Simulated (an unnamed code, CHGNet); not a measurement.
For tetradymite Bi2Te3, the machine-learned potential CHGNet 0.3.0 (trained on PBE and PBE+U data) gives:

```
Item                   Result
-------------------  --------
lattice constant a    4.427 Å
lattice parameter c  37.626 Å
```

**Question.** What does PBE0-D4 (unnamed code, plane waves, PAW) give for the same quantities?

**Answer.** 
- lattice constant a: 4.338 Å (drops by 2.0 %)
- lattice parameter c: 30.572 Å (shrinks by 19 %)

For comparison: lattice constant a 4.386 Å (measured, temperature not stated, not corrected to a static lattice; as tabulated in Luo et al. (2012), arXiv:1308.1523); lattice parameter c 30.497 Å (measured, temperature not stated, not corrected to a static lattice; as tabulated in Luo et al. (2012), arXiv:1308.1523).

Changes are worked out from the printed values.

Unless a cell is named, each level is at its own relaxed cell (CHGNet 0.3.0 42.58, PBE0-D4 33.22 Å³/atom).

Levels without +SOC leave out spin–orbit coupling, which shifts energies and cells of such heavy elements.

Caveats: the extra length along c lies almost wholly in the van der Waals gaps between the quintuple layers, and the training data have no dispersion correction (CHGNet 0.3.0); the cell moved over 20 % in volume from its start (CHGNet 0.3.0). The unnamed code's density-functional and Hartree–Fock values are scalar-relativistic unless marked +SOC, with PAW data made under PBE.
